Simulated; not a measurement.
Question: ZrB$_{2}$ in space group P6/mmm (No. 191; Zr on 1a, B on 2d) is relaxed with PBE (plane waves, PAW). What lattice parameters of the conventional cell result?

Answer: a = 3.171 Å, c = 3.542 Å.

Question: Is it a metal or does it have a gap at this level?

Answer: No gap at this level.

Measured, for comparison: a (Å) 3.170 [room temperature; as given in Yanhui Zhang, Alessandro Lunghi, Stefano Sanvito, Acta Materialia (2020), arXiv:1911.03307] against 3.171; c (Å) 3.532 [room temperature; as given in Yanhui Zhang, Alessandro Lunghi, Stefano Sanvito, Acta Materialia (2020), arXiv:1911.03307] against 3.542. The calculation is for a static lattice.

The PBE relaxation kept the symmetry of its start; phonons on a q-mesh show no instability. The run is not spin-polarised. Scalar-relativistic: spin–orbit coupling is off unless named, which matters more the heavier the elements.

Potentials: the later of the program's two PAW sets.
